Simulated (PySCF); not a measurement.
# BLYP/cc-pVTZ run of SiS (SMILES [Si-]#[S+])

Aim: the energy change on altering one bond length of SiS at BLYP/cc-pVTZ, from 2 runs. 

The results are computed with PySCF 2.14.0.

6 further runs of the same task are left out: 6 set aside as unsound or not needed.

**Experimental background.**

From NIST CCCBDB, for the gas: dipole moment 1.73 D.

How close the calculation comes is told below.

### Step 1. The system as given

SiS: 2 atoms, total charge 0, spin state singlet. SMILES: `[Si-]#[S+]`. The bond length is the measured one.

Bond lengths: Si1–S2 1.929 Å.

### Step 2. A single-point energy at BLYP/cc-pVTZ

run.py

```python
# silylene, thioxo-
from pyscf import gto, dft

mol = gto.M(
    atom='''
Si   0.000000   0.000000   0.000000
S    0.000000   0.000000   1.929321
''',
    spin=0,
    basis='cc-pvtz',
    max_memory=1860,
    verbose=4,
)

calc0 = dft.RKS(mol)
calc0.xc = 'blyp'
calc0.grids.level = 5
calc0.conv_tol = 1e-10
calc0.kernel()
if not calc0.converged:
    calc0 = calc0.newton().run(calc0.mo_coeff, calc0.mo_occ)

e_final = calc0.e_tot
print('Final energy', e_final)
```

Run with:

```
$ OMP_NUM_THREADS=1 python run.py
```

The log of the run:

```text
PySCF version 2.14.0

[INPUT] num. atoms = 2
[INPUT] num. electrons = 30
[INPUT] charge = 0
[INPUT] spin (= nelec alpha-beta = 2S) = 0
[INPUT] symmetry False subgroup None
[INPUT] Mole.unit = angstrom
[INPUT] Symbol           X                Y                Z      unit          X                Y                Z       unit  Magmom
[INPUT]  1 Si     0.000000000000   0.000000000000   0.000000000000 AA    0.000000000000   0.000000000000   0.000000000000 Bohr   0.0
[INPUT]  2 S      0.000000000000   0.000000000000   1.929321000000 AA    0.000000000000   0.000000000000   3.645888296372 Bohr   0.0

nuclear repulsion = 61.4390737705545
number of shells = 18
number of NR pGTOs = 118
number of NR cGTOs = 68
basis = cc-pvtz
ecp = {}

******** <class 'pyscf.dft.rks.RKS'> ********
method = RKS
initial guess = minao
damping factor = 0
level_shift factor = 0
DIIS = <class 'pyscf.scf.diis.CDIIS'>
diis_start_cycle = 1
diis_space = 8
diis_damp = 0
SCF conv_tol = 1e-10
SCF conv_tol_grad = None
SCF max_cycles = 50
direct_scf = True
direct_scf_tol = 1e-13
XC library pyscf.dft.libxc version 7.0.0
    S. Lehtola, C. Steigemann, M. J.T. Oliveira, and M. A.L. Marques.,  SoftwareX 7, 1–5 (2018)
XC functionals = blyp
    A. D. Becke.,  Phys. Rev. A 38, 3098 (1988)
    C. Lee, W. Yang, and R. G. Parr.,  Phys. Rev. B 37, 785 (1988)
    B. Miehlich, A. Savin, H. Stoll, and H. Preuss.,  Chem. Phys. Lett. 157, 200 (1989)
radial grids:
    Treutler-Ahlrichs [JCP 102, 346 (1995); DOI:10.1063/1.469408] (M4) radial grids

becke partition: Becke, JCP 88, 2547 (1988); DOI:10.1063/1.454033
pruning grids: <function nwchem_prune>
grids dens level: 5
symmetrized grids: False
atomic radii adjust function: <function treutler_atomic_radii_adjust>
small_rho_cutoff = 0
Set gradient conv threshold to 1e-05
Initial guess from minao.
tot grids = 86600
init E= -687.819135522773
  HOMO = -0.261428513007736  LUMO = -0.106951216123944  gap/eV = 4.20354
cycle= 1 E= -687.660829865448  delta_E= 0.158  |g|= 0.432  |ddm|= 1.32
  HOMO = -0.200552262350859  LUMO = -0.0760847846634618  gap/eV = 3.38693
cycle= 2 E= -686.45582384756  delta_E= 1.21  |g|= 1.71  |ddm|=  1.6
  HOMO = -0.233000966690575  LUMO = -0.0946431131457038  gap/eV = 3.76491
cycle= 3 E= -687.726555763986  delta_E= -1.27  |g|= 0.094  |ddm|= 1.36
  HOMO = -0.253038895742799  LUMO = -0.112342259170937  gap/eV = 3.82855
cycle= 4 E= -687.727031201444  delta_E= -0.000475  |g|= 0.0943  |ddm|= 0.189
  HOMO = -0.248458769868054  LUMO = -0.107841235525776  gap/eV = 3.82640
cycle= 5 E= -687.730297452315  delta_E= -0.00327  |g|= 0.017  |ddm|= 0.0644
  HOMO = -0.247643851491965  LUMO = -0.107170334043864  gap/eV = 3.82248
cycle= 6 E= -687.730430550764  delta_E= -0.000133  |g|= 0.00409  |ddm|= 0.0165
  HOMO = -0.247633649090911  LUMO = -0.107066333753543  gap/eV = 3.82503
cycle= 7 E= -687.730437071991  delta_E= -6.52e-06  |g|= 0.000472  |ddm|= 0.00302
  HOMO = -0.247614156506318  LUMO = -0.107046722761638  gap/eV = 3.82503
cycle= 8 E= -687.730437147444  delta_E= -7.55e-08  |g|= 0.000133  |ddm|= 0.000334
  HOMO = -0.247618691906108  LUMO = -0.107047809073898  gap/eV = 3.82513
cycle= 9 E= -687.730437153955  delta_E= -6.51e-09  |g|= 5.33e-06  |ddm|= 9.77e-05
  HOMO = -0.247618190591965  LUMO = -0.107047108526016  gap/eV = 3.82513
cycle= 10 E= -687.730437153966  delta_E= -1.15e-11  |g|= 1.2e-06  |ddm|= 7.1e-06
  HOMO = -0.247618364045578  LUMO = -0.107047343214976  gap/eV = 3.82513
Extra cycle  E= -687.730437153959  delta_E= 7.73e-12  |g|= 4.08e-06  |ddm|= 4.44e-06
converged SCF energy = -687.730437153959
Final energy -687.7304371539586
```

It took 4.2 s on 1 thread of Arm Neoverse V2, shared host; peak memory 0.32 GiB.

### Step 3. The distorted shape at the same level

geometry.xyz

```xyz
2

Si     0.000000     0.000000    -1.543479
S      0.000000     0.000000     1.929321
```

run.py

```python
from pyscf import gto, dft

molecule = gto.Mole()
molecule.atom = 'geometry.xyz'
molecule.verbose = 4
molecule.basis = 'cc-pvtz'
molecule.max_memory = 1860
molecule.build()

calc0 = dft.RKS(molecule)
calc0.xc = 'blyp'
calc0.conv_tol = 1e-10
calc0.grids.level = 5
calc0.kernel()
if not calc0.converged:
    calc0 = calc0.newton().run(calc0.mo_coeff, calc0.mo_occ)

etot = calc0.e_tot
print(f'total energy: {etot:.8f} hartree')
```

Run with:

```
$ OMP_NUM_THREADS=1 python run.py
```

The log of the run:

```text
PySCF version 2.14.0

[INPUT] num. atoms = 2
[INPUT] num. electrons = 30
[INPUT] charge = 0
[INPUT] spin (= nelec alpha-beta = 2S) = 0
[INPUT] symmetry False subgroup None
[INPUT] Mole.unit = angstrom
[INPUT] Symbol           X                Y                Z      unit          X                Y                Z       unit  Magmom
[INPUT]  1 Si     0.000000000000   0.000000000000  -1.543479000000 AA    0.000000000000   0.000000000000  -2.916752589018 Bohr   0.0
[INPUT]  2 S      0.000000000000   0.000000000000   1.929321000000 AA    0.000000000000   0.000000000000   3.645888296372 Bohr   0.0

nuclear repulsion = 34.1326005661368
number of shells = 18
number of NR pGTOs = 118
number of NR cGTOs = 68
basis = cc-pvtz
ecp = {}

******** <class 'pyscf.dft.rks.RKS'> ********
method = RKS
initial guess = minao
damping factor = 0
level_shift factor = 0
DIIS = <class 'pyscf.scf.diis.CDIIS'>
diis_start_cycle = 1
diis_space = 8
diis_damp = 0
SCF conv_tol = 1e-10
SCF conv_tol_grad = None
SCF max_cycles = 50
direct_scf = True
direct_scf_tol = 1e-13
XC library pyscf.dft.libxc version 7.0.0
    S. Lehtola, C. Steigemann, M. J.T. Oliveira, and M. A.L. Marques.,  SoftwareX 7, 1–5 (2018)
XC functionals = blyp
    A. D. Becke.,  Phys. Rev. A 38, 3098 (1988)
    C. Lee, W. Yang, and R. G. Parr.,  Phys. Rev. B 37, 785 (1988)
    B. Miehlich, A. Savin, H. Stoll, and H. Preuss.,  Chem. Phys. Lett. 157, 200 (1989)
radial grids:
    Treutler-Ahlrichs [JCP 102, 346 (1995); DOI:10.1063/1.469408] (M4) radial grids

becke partition: Becke, JCP 88, 2547 (1988); DOI:10.1063/1.454033
pruning grids: <function nwchem_prune>
grids dens level: 5
symmetrized grids: False
atomic radii adjust function: <function treutler_atomic_radii_adjust>
small_rho_cutoff = 0
Set gradient conv threshold to 1e-05
[... 1 set-up line as earlier in the session ...]
tot grids = 86600
init E= -687.420626847315
  HOMO = -0.251403974466565  LUMO = -0.123271422676062  gap/eV = 3.48666
cycle= 1 E= -686.897589842934  delta_E= 0.523  |g|= 0.839  |ddm|= 0.984
  HOMO = -0.0976071248731338  LUMO = -0.0935882124825285  gap/eV = 0.10936
cycle= 2 E= -677.87102477524  delta_E= 9.03  |g|= 3.91  |ddm|=    6
  HOMO = -0.226509199043755  LUMO = -0.00300966663128222  gap/eV = 6.08173
cycle= 3 E= -682.303352619553  delta_E= -4.43  |g|= 2.18  |ddm|= 4.99
  HOMO = -0.211699218681965  LUMO = -0.0697102739832338  gap/eV = 3.86372
cycle= 4 E= -683.316958326885  delta_E= -1.01  |g|=  1.8  |ddm|= 0.882
  HOMO = -0.187225783379315  LUMO = -0.157830639848329  gap/eV = 0.79988
cycle= 5 E= -684.987226777114  delta_E= -1.67  |g|= 2.09  |ddm|= 0.866
  HOMO = -0.217375358014084  LUMO = -0.0884894811017587  gap/eV = 3.50716
cycle= 6 E= -683.314437203821  delta_E= 1.67  |g|= 1.84  |ddm|= 0.836
  HOMO = -0.201120755582666  LUMO = -0.15036670419578  gap/eV = 1.38109
cycle= 7 E= -684.042527170332  delta_E= -0.728  |g|= 2.07  |ddm|= 0.453
  HOMO = -0.195442103485545  LUMO = -0.157883789058856  gap/eV = 1.02201
cycle= 8 E= -684.411172045285  delta_E= -0.369  |g|= 2.11  |ddm|= 0.175
  HOMO = -0.201543687628726  LUMO = -0.139369935029707  gap/eV = 1.69183
cycle= 9 E= -683.803245528002  delta_E= 0.608  |g|= 2.02  |ddm|= 0.298

WARN: HOMO -0.44686276294599 == LUMO -0.446862605835673

cycle= 10 E= -680.129337377858  delta_E= 3.67  |g|= 3.34  |ddm|= 3.46
  HOMO = -0.203444125280455  LUMO = -0.0492315151248519  gap/eV = 4.19634
[... cycles 11 to 40 left out ...]
cycle= 41 E= -683.708822620832  delta_E= -0.246  |g|= 1.99  |ddm|= 0.231
  HOMO = -0.200318966545412  LUMO = -0.161115326575691  gap/eV = 1.06679
cycle= 42 E= -684.460583116048  delta_E= -0.752  |g|= 2.08  |ddm|= 0.367
  HOMO = -0.260965841489143  LUMO = -0.137867284979103  gap/eV = 3.34968
cycle= 43 E= -686.931095367432  delta_E= -2.47  |g|= 0.816  |ddm|= 2.39
  HOMO = -0.201253279900128  LUMO = -0.17398650194891  gap/eV = 0.74197
cycle= 44 E= -684.930492058192  delta_E=    2  |g|= 2.15  |ddm|=  2.3
  HOMO = -0.199804303100693  LUMO = -0.169792023921744  gap/eV = 0.81668
cycle= 45 E= -684.727032636186  delta_E= 0.203  |g|= 2.16  |ddm|= 0.0915
  HOMO = -0.266041311978512  LUMO = -0.128329750282789  gap/eV = 3.74732
cycle= 46 E= -686.898686154542  delta_E= -2.17  |g|= 0.846  |ddm|= 2.35
  HOMO = -0.230659444686919  LUMO = -0.155177318709165  gap/eV = 2.05397
cycle= 47 E= -687.106103915515  delta_E= -0.207  |g|= 0.73  |ddm|= 0.316
  HOMO = -0.219171225642545  LUMO = -0.147568497329943  gap/eV = 1.94841
cycle= 48 E= -683.864442134292  delta_E= 3.24  |g|= 1.99  |ddm|= 2.41
  HOMO = -0.213612321376428  LUMO = -0.148581921103804  gap/eV = 1.76957
cycle= 49 E= -683.966148368244  delta_E= -0.102  |g|=    2  |ddm|= 0.0566
  HOMO = -0.200389353027017  LUMO = -0.17166328250699  gap/eV = 0.78168
cycle= 50 E= -684.968354572874  delta_E=   -1  |g|= 2.04  |ddm|= 0.477
SCF not converged.
SCF energy = -684.968354572874

******** <class 'pyscf.soscf.newton_ah.SecondOrderRKS'> ********
method = SecondOrderRKS
initial guess = minao
damping factor = 0
level_shift factor = 0
DIIS = <class 'pyscf.scf.diis.CDIIS'>
diis_start_cycle = 1
diis_space = 8
diis_damp = 0
SCF conv_tol = 1e-10
SCF conv_tol_grad = None
SCF max_cycles = 50
direct_scf = True
direct_scf_tol = 1e-13
XC library pyscf.dft.libxc version 7.0.0
    S. Lehtola, C. Steigemann, M. J.T. Oliveira, and M. A.L. Marques.,  SoftwareX 7, 1–5 (2018)
XC functionals = blyp
    A. D. Becke.,  Phys. Rev. A 38, 3098 (1988)
    C. Lee, W. Yang, and R. G. Parr.,  Phys. Rev. B 37, 785 (1988)
    B. Miehlich, A. Savin, H. Stoll, and H. Preuss.,  Chem. Phys. Lett. 157, 200 (1989)
radial grids:
    Treutler-Ahlrichs [JCP 102, 346 (1995); DOI:10.1063/1.469408] (M4) radial grids

becke partition: Becke, JCP 88, 2547 (1988); DOI:10.1063/1.454033
pruning grids: <function nwchem_prune>
grids dens level: 5
symmetrized grids: False
atomic radii adjust function: <function treutler_atomic_radii_adjust>
small_rho_cutoff = 0
******** <class 'pyscf.dft.rks.RKS'> Newton solver flags ********
SCF tol = 1e-10
conv_tol_grad = None
max. SCF cycles = 50
direct_scf = True
direct_scf_tol = 1e-13
max_cycle_inner = 12
max_stepsize = 0.05
ah_start_tol = 1e+09
ah_level_shift = 0
ah_conv_tol = 1e-12
ah_lindep = 1e-14
ah_start_cycle = 1
ah_max_cycle = 40
ah_grad_trust_region = 2.5
kf_interval = 4
kf_trust_region = 5
canonicalization = True
Set conv_tol_grad to 1e-05

WARN: HOMO -0.496055279933586 == LUMO -0.496055179934168

Initial guess E= -684.968354572874  |g|= 2.03937
macro= 0  E= -686.918876969271  delta_E= -1.95052  |g|= 1.25971  3 KF 15 JK
macro= 1  E= -687.508133939611  delta_E= -0.589257  |g|= 0.361644  3 KF 17 JK
macro= 2  E= -687.535182746595  delta_E= -0.0270488  |g|= 0.0445573  3 KF 9 JK
macro= 3  E= -687.535244576391  delta_E= -6.18298e-05  |g|= 3.93079e-05  3 KF 12 JK
macro= 4  E= -687.53524457639  delta_E= 1.47793e-12  |g|= 3.22083e-06  1 KF 2 JK
Canonicalize SCF orbitals
macro X = 5  E=-687.53524457639  |g|= 3.22083e-06  total 14 KF 61 JK
converged SCF energy = -687.53524457639
total energy: -687.53524458 hartree
```

Run time: 30 s. Hardware: 1 thread of Arm Neoverse V2, shared host; peak memory 0.34 GiB.

### Step 4. What came out

At BLYP/cc-pVTZ:

```
                                                          quantity          value
                                         first shape: total energy  -687.73044 Eh
                                        first shape: dipole moment         1.56 D
                                          first shape: HOMO energy       -6.74 eV
                                          first shape: LUMO energy       -2.91 eV
                                        first shape: HOMO–LUMO gap        3.83 eV
                                     distorted shape: total energy  -687.53524 Eh
                                    distorted shape: dipole moment         4.99 D
                                      distorted shape: HOMO energy       -5.31 eV
                                      distorted shape: LUMO energy       -4.88 eV
                                    distorted shape: HOMO–LUMO gap        0.43 eV
energy change with the Si1–S2 bond stretched from 1.929 to 3.473 Å       5.311 eV
```

In words: One bond (distorted shape) is far stretched, which a spin-restricted single reference describes badly; a broken-symmetry solution may lie lower. With the Si1–S2 bond stretched from 1.929 to 3.473 Å the energy rises by 5.31 eV (512 kJ/mol). The first shape isn't relaxed at this level, so the change isn't measured from a minimum. A restricted reference can't describe the breaking bond well at this length. Experiment gives 1.73 D for the dipole moment (NIST CCCBDB), so the computed value is 0.17 D (10 %) too low.
